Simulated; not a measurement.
**BH− (doublet): one geometry, many settings at distance B1–H2 = 1.141 Å**

Aim: run BH− (doublet) at one geometry under a spread of methods and options, and see what each costs and gives.

Program: an electronic-structure code, Gaussian basis. Level of theory: the settings change from run to run. These are calculated values, not measurements.

17 further runs of the same task are left out: 14 that didn't finish, 3 set aside as unsound or not needed.

### Step 1. The geometry

The geometry derives from a PBE0/def2-TZVPD stationary point (not a proven minimum). One bond is set to the value named and the two fragments are kept rigid.

2 atoms, charge -1, spin multiplicity 2.

Atoms are counted from 1 here; the program's logs count them from 0.

Bond lengths: B1–H2 1.141 Å.

Coordinates:

```xyz
2
charge -1, multiplicity 2
B     0.0000    0.0000    0.0000
H     0.0000    0.0000    1.1410
```

### Step 2. NEVPT4(SD)(1,2)/6-31G

Contents of in.yaml:

```yaml
crystal:
  periodic: [false, false, false]
  atoms:
    - {symbol: B, position_ang: [0.000000, 0.000000, 0.000000]}
    - {symbol: H, position_ang: [0.000000, 0.000000, 1.141000]}
basis:
  gaussian: {orbitals: 6-31G}
total_charge: -1
magnetization: {spin_polarized: false, initial_magnetization: 1}
correlation: {method: fic_nevpt4_sd, electrons: all, active_space: {window: {electrons: 1, orbitals: 2}}}
accuracy: high
scf: {lower_state_search: off}
```

Started as:

```
dft run in.yaml --threads 1 --pin off --events-out ev --progress --plain --max-ram 2393MiB
```

Output:

```text
Functional definition: HF
  name "HF"
  cite "Fock, Z. Phys. 61, 126 (1930) doi:10.1007/BF01340294"
  parent pbe
  exchange = exact_x
  correlation = 0
these checks for a lower state are left out or cut short: stability, starts, cluster_reference, orbital_swaps, neighbouring_geometries, increment
241 factors; integrals over basis functions are off by at most 2.2e-9 eV
mean field evaluation 1: about -680.8743 eV, gradient 9.2e0 eV
mean field evaluation 2: about -680.8742 eV, gradient 9.2e0 eV
mean field evaluation 4: about -681.4365 eV, gradient 6.1e-1 eV
mean field evaluation 8: about -681.4391 eV, gradient 1.6e-4 eV
mean field -681.43907547 eV, -25.0424241274 hartree, gradient 1.8e-8 eV, S^2 0.750000; 0 other end points of the search recorded, 0 dependent functions left out
reference -681.43907547 eV, -25.0424241274 hartree; 4, 3 occupied and 7, 8 virtual orbitals, 241 factors
state -681.43907547 eV, -25.0424241274 hartree
state -681.43907547 eV, -25.0424241274 hartree; corrected -682.84994777 eV, -25.0942727284 hartree
WARN: 1 active orbitals are nearly empty or full. The corrections depend on them more than the energy does, and are more stable in an active space without them
Total energy: -682.84994777 eV, -25.0942727284 hartree
Checks for a lower state left out: stability, starts, cluster_reference, orbital_swaps, neighbouring_geometries, increment
```

It took 0.15 s on 1 thread of Arm Neoverse V2, shared host.

From the report: 1 determinant; active occupations 1.00, 0.00. The report marks this result as in doubt.

### Step 3. BCCD(T) on UHF/x2c-TZVPPall

Contents of in.yaml:

```yaml
crystal:
  periodic: [false, false, false]
  atoms:
    - {symbol: B, position_ang: [0.000000, 0.000000, 0.000000]}
    - {symbol: H, position_ang: [0.000000, 0.000000, 1.141000]}
basis:
  gaussian: {orbitals: x2c-TZVPPall}
total_charge: -1
magnetization: {spin_polarized: true, initial_magnetization: 1}
correlation: {method: bccd_t, electrons: all}
scf: {omitted_lower_state_checks: [cluster_reference]}
```

Launched as before.

Output, shortened:

```text
Functional definition: HF
  name "HF"
  cite "Fock, Z. Phys. 61, 126 (1930) doi:10.1007/BF01340294"
  parent pbe
[...]
263 factors; integrals over basis functions are off by at most 1.5e-3 eV
[...]
mean field -683.41029338 eV, -25.1148650496 hartree, gradient 2.5e-6 eV, S^2 1.139424; 13 other end points of the search recorded, 0 dependent functions left out
reference -683.41029338 eV, -25.1148650496 hartree; 4, 3 occupied and 41, 42 virtual orbitals, 263 factors
second order -2.61288502 eV of doubles, -0.00000000 eV of singles
cycle   1  -3.03088741 eV  change   -4.2e-1 eV  update   5.8e-2
[...]
cycle  20  -3.36000980 eV  change   -1.9e-6 eV  update   2.1e-6
perturbative correction -0.10105800 eV, -0.0037138130 hartree
Total energy: -686.87136118 eV, -25.2420569452 hartree
Relativity: scalar
Checks for a lower state left out: cluster_reference
```

Run time: 1.1 s. Hardware: 1 thread of Arm Neoverse V2, shared host.

From the report: ⟨S²⟩ of the determinant 1.139 (pure doublet: 0.75); correlation -3.4611 eV; largest double amplitude 0.08.

### Step 4. HF/aug-cc-pVDZ

Contents of in.yaml:

```yaml
crystal:
  periodic: [false, false, false]
  atoms:
    - {symbol: B, position_ang: [0.000000, 0.000000, 0.000000]}
    - {symbol: H, position_ang: [0.000000, 0.000000, 1.141000]}
basis:
  gaussian: {orbitals: aug-cc-pVDZ, point_charges: [{charge: -1.00, position_ang: [4.453, -0.531, -0.785]}]}
total_charge: -1
magnetization: {spin_polarized: false, initial_magnetization: 1}
hamiltonian: {xc: hf}
output: {orbitals: {seedname: orbitals}}
```

Same command.

Output, shortened:

```text
Functional definition: HF
  name "HF"
  cite "Fock, Z. Phys. 61, 126 (1930) doi:10.1007/BF01340294"
  parent pbe
[...]
352 factors; their error is unknown
[...]
mean field -680.27587193 eV, -24.9996771857 hartree, gradient 4.5e-6 eV, S^2 0.750000; 5 other end points of the search recorded, 0 dependent functions left out
reference -680.27587193 eV, -24.9996771857 hartree; 4, 3 occupied and 28, 29 virtual orbitals, 352 factors
Total energy: -680.27587193 eV, -24.9996771857 hartree
```

Run time: 0.27 s. Hardware: 1 thread of Arm Neoverse V2, shared host.

### Step 5. BCCD/STO-3G

Contents of in.yaml:

```yaml
crystal:
  periodic: [false, false, false]
  atoms:
    - {symbol: B, position_ang: [0.000000, 0.000000, 0.000000]}
    - {symbol: H, position_ang: [0.000000, 0.000000, 1.141000]}
basis:
  gaussian: {orbitals: STO-3G}
total_charge: -1
magnetization: {spin_polarized: true, initial_magnetization: 1}
hamiltonian: {xc: {name: r2SCAN}, pseudopotentials: {relativity: none}}
correlation: {method: bccd, electrons: valence, diis_vectors: 1}
scf: {omitted_lower_state_checks: [cluster_reference]}
output: {forces: true}
```

The command is unchanged.

Output, shortened:

```text
Functional definition: r2SCAN
  name "r2SCAN"
  cite "Furness, Kaplan, Ning, Perdew & Sun, J. Phys. Chem. Lett. 11, 8208 (2020) doi:10.1021/acs.jpclett.0c02405"
  cite "Furness, Kaplan, Ning, Perdew & Sun, J. Phys. Chem. Lett. 11, 9248 (2020) doi:10.1021/acs.jpclett.0c03077"
  parent r2scan
[...]
72 factors; integrals over basis functions are off by at most 9.0e-7 eV
[...]
mean field -671.14487211 eV, -24.6641191316 hartree, gradient 3.1e-6 eV, S^2 1.142869; 4 other end points of the search recorded, 0 dependent functions left out
1 core orbitals not correlated: weight in the atoms' cores, before any rotation towards them, 1.000 or more for the frozen orbitals, at most 0.000 for the correlated occupied ones
reference -666.61596023 eV, -24.4976846898 hartree; 3, 2 occupied and 2, 3 virtual orbitals, 72 factors
second order -0.36642681 eV of doubles, -0.01109533 eV of singles
cycle   1  -0.52528027 eV  change   -1.5e-1 eV  update   4.2e-2
[...]
cycle 132  -0.79236063 eV  change   -6.7e-7 eV  update   9.6e-7
[...]
Total energy: -667.40832086 eV, -24.5268034060 hartree
Atom 0 at     0.000000     0.000000     0.000000 Å, force     0.000001    -0.000000    -3.623931 eV/Å
Atom 1 at     0.000000     0.000000     1.141000 Å, force    -0.000001    -0.000000     3.623931 eV/Å
Dipole moment:     0.000025    -0.000000     0.230790 e Å
Checks for a lower state left out: cluster_reference
```

Run time: 1.2 s. Hardware: 1 thread of Arm Neoverse V2, shared host.

From the report: ⟨S²⟩ of the determinant 1.143 (pure doublet: 0.75); correlation -0.7924 eV; largest double amplitude 0.17.

### Step 6. FCI/6-31++G**

Contents of in.yaml:

```yaml
crystal:
  periodic: [false, false, false]
  atoms:
    - {symbol: B, position_ang: [0.000000, 0.000000, 0.000000]}
    - {symbol: H, position_ang: [0.000000, 0.000000, 1.141000]}
basis:
  gaussian: {orbitals: "6-31++G**"}
total_charge: -1
magnetization: {spin_polarized: false, initial_magnetization: 1}
correlation: {method: fci, electrons: outside_noble_gas}
accuracy: high
```

Launched as before.

Output, shortened:

```text
Functional definition: HF
  name "HF"
  cite "Fock, Z. Phys. 61, 126 (1930) doi:10.1007/BF01340294"
  parent pbe
[...]
412 factors; integrals over basis functions are off by at most 2.5e-9 eV
[...]
mean field -683.03128311 eV, -25.1009366791 hartree, gradient 4.8e-8 eV, S^2 0.750000; 8 other end points of the search recorded, 0 dependent functions left out
[...]
determinant -683.03128311 eV, -25.1009366791 hartree, with singles and doubles -685.55929461 eV, -25.1938393883 hartree
determinant -680.97899807 eV, -25.0255165950 hartree, with singles and doubles -683.52045823 eV, -25.1189135330 hartree
1 core orbitals not correlated: weight in the atoms' cores, before any rotation towards them, 1.000 or more for the frozen orbitals, at most 0.000 for the correlated occupied ones
reference -683.03128311 eV, -25.1009366791 hartree; 3, 2 occupied and 21, 22 virtual orbitals, 412 factors
state -685.65909581 eV, -25.1975070145 hartree
Total energy: -685.65909581 eV, -25.1975070145 hartree
```

It took 2.3 s on 1 thread of Arm Neoverse V2, shared host.

From the report: 139,620 determinants, symmetry B1.

### Step 7. MP2 on UHF/def2-TZVP

Contents of in.yaml:

```yaml
crystal:
  periodic: [false, false, false]
  atoms:
    - {symbol: B, position_ang: [0.000000, 0.000000, 0.000000]}
    - {symbol: H, position_ang: [0.000000, 0.000000, 1.141000]}
basis:
  gaussian: {orbitals: def2-TZVP}
total_charge: -1
magnetization: {spin_polarized: true, initial_magnetization: 1}
correlation: {method: mp2, electrons: outside_noble_gas}
scf: {lower_state_search: light}
```

Same command.

Output, shortened:

```text
Functional definition: HF
  name "HF"
  cite "Fock, Z. Phys. 61, 126 (1930) doi:10.1007/BF01340294"
  parent pbe
[...]
242 factors; integrals over basis functions are off by at most 1.1e-3 eV
[...]
mean field -683.22440099 eV, -25.1080336302 hartree, gradient 9.3e-6 eV, S^2 1.137769; 13 other end points of the search recorded, 0 dependent functions left out
1 core orbitals not correlated: weight in the atoms' cores, before any rotation towards them, 1.000 or more for the frozen orbitals, at most 0.000 for the correlated occupied ones
reference -683.22440099 eV, -25.1080336302 hartree; 3, 2 occupied and 33, 34 virtual orbitals, 242 factors
second order -2.09140112 eV of doubles, -0.00000000 eV of singles
Total energy: -685.31580210 eV, -25.1848912035 hartree
```

Run time: 0.3 s. Hardware: 1 thread of Arm Neoverse V2, shared host.

From the report: ⟨S²⟩ of the determinant 1.138 (pure doublet: 0.75).

### Step 8. MRCISD+Q(5,3)/6-31G

Contents of in.yaml:

```yaml
crystal:
  periodic: [false, false, false]
  atoms:
    - {symbol: B, position_ang: [0.000000, 0.000000, 0.000000]}
    - {symbol: H, position_ang: [0.000000, 0.000000, 1.141000]}
basis:
  gaussian: {orbitals: 6-31G}
total_charge: -1
magnetization: {spin_polarized: false, initial_magnetization: 1}
correlation: {method: fic_mrcisd_q, electrons: valence, active_space: {window: {electrons: 5, orbitals: 3}}}
accuracy: high
```

Same command.

Output, shortened:

```text
Functional definition: HF
  name "HF"
  cite "Fock, Z. Phys. 61, 126 (1930) doi:10.1007/BF01340294"
  parent pbe
[...]
241 factors; integrals over basis functions are off by at most 2.2e-9 eV
[...]
mean field -681.43907547 eV, -25.0424241274 hartree, gradient 1.8e-8 eV, S^2 0.750000; 2 other end points of the search recorded, 0 dependent functions left out
reference -681.43907547 eV, -25.0424241274 hartree; 4, 3 occupied and 7, 8 virtual orbitals, 241 factors
state -681.43907547 eV, -25.0424241274 hartree
contracted CI cycle   1: correlation 0.00000000 eV, 0.0000000000 hartree, residual 7.57e0 eV
contracted CI cycle   2: correlation -1.34277346 eV, -0.0493460145 hartree, residual 1.42e0 eV
contracted CI cycle   3: correlation -1.43128054 eV, -0.0525985896 hartree, residual 6.28e-1 eV
contracted CI cycle   4: correlation -1.44696248 eV, -0.0531748904 hartree, residual 2.60e-1 eV
contracted CI cycle   5: correlation -1.44979452 eV, -0.0532789657 hartree, residual 1.06e-1 eV
contracted CI cycle   6: correlation -1.45023970 eV, -0.0532953261 hartree, residual 3.71e-2 eV
contracted CI cycle   7: correlation -1.45028394 eV, -0.0532969517 hartree, residual 8.99e-3 eV
contracted CI cycle   8: correlation -1.45028606 eV, -0.0532970296 hartree, residual 1.90e-3 eV
contracted CI cycle   9: correlation -1.45028616 eV, -0.0532970332 hartree, residual 3.82e-4 eV
contracted CI cycle  10: correlation -1.45028616 eV, -0.0532970333 hartree, residual 6.80e-5 eV
contracted CI cycle  11: correlation -1.45028616 eV, -0.0532970333 hartree, residual 1.58e-5 eV
contracted CI cycle  12: correlation -1.45028616 eV, -0.0532970333 hartree, residual 2.67e-6 eV
contracted CI cycle  13: correlation -1.45028616 eV, -0.0532970333 hartree, residual 5.41e-7 eV
state -681.43907547 eV, -25.0424241274 hartree; corrected -682.97144154 eV, -25.0987375420 hartree
Total energy: -682.97144154 eV, -25.0987375420 hartree
```

Wall time 0.21 s (1 thread of Arm Neoverse V2, shared host).

From the report: 1 determinant; active occupations 2.00, 2.00, 1.00.

### Step 9. HF/cc-pVDZ

Contents of in.yaml:

```yaml
crystal:
  periodic: [false, false, false]
  atoms:
    - {symbol: B, position_ang: [0.000000, 0.000000, 0.000000]}
    - {symbol: H, position_ang: [0.000000, 0.000000, 1.141000]}
basis:
  gaussian: {orbitals: cc-pVDZ}
total_charge: -1
magnetization: {spin_polarized: false, initial_magnetization: 1}
hamiltonian: {xc: hf}
output: {orbitals: {seedname: orbitals}}
```

Same command.

Output:

```text
Functional definition: HF
  name "HF"
  cite "Fock, Z. Phys. 61, 126 (1930) doi:10.1007/BF01340294"
  parent pbe
  exchange = exact_x
  correlation = 0
177 factors; integrals over basis functions are off by at most 6.3e-4 eV
mean field evaluation 1: about -681.6679 eV, gradient 1.0e1 eV
mean field evaluation 2: about -681.6681 eV, gradient 1.0e1 eV
mean field evaluation 4: about -682.4407 eV, gradient 8.7e-1 eV
mean field evaluation 8: about -682.4474 eV, gradient 2.0e-4 eV
mean field -682.44742226 eV, -25.0794801887 hartree, gradient 8.6e-6 eV, S^2 0.750000; 0 other end points of the search recorded, 0 dependent functions left out
reference -682.44742226 eV, -25.0794801887 hartree; 4, 3 occupied and 15, 16 virtual orbitals, 177 factors
Total energy: -682.44742226 eV, -25.0794801887 hartree
```

Wall time 0.06 s (1 thread of Arm Neoverse V2, shared host).

### Step 10. BCCD on UHF/def2-SVPD

Contents of in.yaml:

```yaml
crystal:
  periodic: [false, false, false]
  atoms:
    - {symbol: B, position_ang: [0.000000, 0.000000, 0.000000]}
    - {symbol: H, position_ang: [0.000000, 0.000000, 1.141000]}
basis:
  gaussian: {orbitals: def2-SVPD, point_charges: [{charge: 1.00, position_ang: [4.570, 0.187, -0.942]}]}
total_charge: -1
magnetization: {spin_polarized: true, initial_magnetization: 1}
correlation: {method: bccd, electrons: all, diis_vectors: 2}
output: {forces: true}
```

Launched as before.

Output, shortened:

```text
Functional definition: HF
  name "HF"
  cite "Fock, Z. Phys. 61, 126 (1930) doi:10.1007/BF01340294"
  parent pbe
[...]
280 factors; integrals over basis functions are off by at most 7.2e-4 eV
[...]
mean field -685.62266402 eV, -25.1961681709 hartree, gradient 2.3e-6 eV, S^2 1.048474; 23 other end points of the search recorded, 0 dependent functions left out
determinant -685.62266402 eV, -25.1961681709 hartree, with singles and doubles -688.19070085 eV, -25.2905417837 hartree
determinant -685.52062768 eV, -25.1924184048 hartree, with singles and doubles -687.99511288 eV, -25.2833540586 hartree
determinant -685.40714993 eV, -25.1882481743 hartree, with singles and doubles -687.98829220 eV, -25.2831034031 hartree
determinant -685.35606966 eV, -25.1863710091 hartree, with singles and doubles -688.04458993 eV, -25.2851723067 hartree
[...]
determinant -685.52062768 eV, -25.1924184048 hartree, with singles and doubles -688.03790104 eV, -25.2849264943 hartree
determinant -685.40714993 eV, -25.1882481743 hartree, with singles and doubles -688.03333144 eV, -25.2847585646 hartree
determinant -685.35606966 eV, -25.1863710091 hartree, with singles and doubles -688.04899094 eV, -25.2853340406 hartree
reference -685.62266402 eV, -25.1961681709 hartree; 4, 3 occupied and 24, 25 virtual orbitals, 280 factors
second order -1.88416189 eV of doubles, -0.00000000 eV of singles
cycle   1  -2.64637702 eV  change   -4.7e-2 eV  update   2.7e-2
[...]
cycle  11  -2.60456086 eV  change    1.4e-8 eV  update   7.2e-8
[...]
Total energy: -688.22722487 eV, -25.2918840169 hartree
Atom 0 at     0.000000     0.000000     0.000000 Å, force     1.053202     0.043096    -2.732128 eV/Å
Atom 1 at     0.000000     0.000000     1.141000 Å, force    -0.198742    -0.008132     2.605621 eV/Å
Dipole moment:    -0.399664    -0.016354     0.593575 e Å
```

Run time: 3.3 s. Hardware: 1 thread of Arm Neoverse V2, shared host.

From the report: ⟨S²⟩ of the determinant 1.048 (pure doublet: 0.75); correlation -2.6046 eV; largest double amplitude 0.11.

### Step 11. The runs in one table

 † marks a result that the program doubts.

| level | correlated | functions | energy (eV) | time |
| --- | --- | --- | --- | --- |
| NEVPT4(SD)(1,2)/6-31G † | all | 11 | -682.8499 | 0.15 s |
| BCCD(T) on UHF/x2c-TZVPPall | all | 45 | -686.8714 | 1.1 s |
| HF/aug-cc-pVDZ (beside a point charge) |  | 32 | -680.2759 | 0.27 s |
| BCCD/STO-3G (on r2SCAN orbitals) | valence | 6 | -667.4083 | 1.2 s |
| FCI/6-31++G** | outside noble gas | 25 | -685.6591 | 2.3 s |
| MP2 on UHF/def2-TZVP | outside noble gas | 37 | -685.3158 | 0.3 s |
| MRCISD+Q(5,3)/6-31G | valence | 11 | -682.9714 | 0.21 s |
| HF/cc-pVDZ |  | 19 | -682.4474 | 0.06 s |
| BCCD on UHF/def2-SVPD (beside a point charge) | all | 28 | -688.2272 | 3.3 s |

### Step 12. Results

```
quantity                                                 value
    runs                                                     9
quickest                                    HF/cc-pVDZ, 0.06 s
 slowest  BCCD on UHF/def2-SVPD (beside a point charge), 3.3 s
```

In words: Total energies in different bases, with other cores or another treatment of relativity can't be set against each other. BCCD on UHF/def2-SVPD (beside a point charge) took 56 times as long as HF/cc-pVDZ; the jobs differ in more than the method.
